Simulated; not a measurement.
Rock-salt SrS, treated with PBE0 (PAW).

Run with plane-wave cutoff 460 eV, 8×8×8 k mesh, Fermi–Dirac smearing 0.01 eV, scalar-relativistic PAW data made under PBE.

Computed points:

```
V (Å³/atom)  E − E_lowest (meV/atom)  P (GPa)
-----------  -----------------------  -------
26.093                         11.56    2.930
26.780                          2.45    1.353
27.219                          0.00    0.450
28.153                          2.45   -1.237
28.840                         10.07   -2.297
```

Fit the third-order Birch–Murnaghan equation and give B0 and B′.

V0 = 27.452 Å³/atom, B0 = 51.8 GPa, B′ = 4.3 (fit to the energies at full precision).

Measured, for comparison: equilibrium volume per atom 27.32 Å³/atom (temperature not stated, not corrected to a static lattice; as tabulated in Roshan et al. (2021), arXiv:2110.13857). Computed (rounded) less measured: equilibrium volume per atom +0.5 %.

Static lattice: no zero-point or thermal effects.

It cost very roughly 8 core-minutes of CPU time.
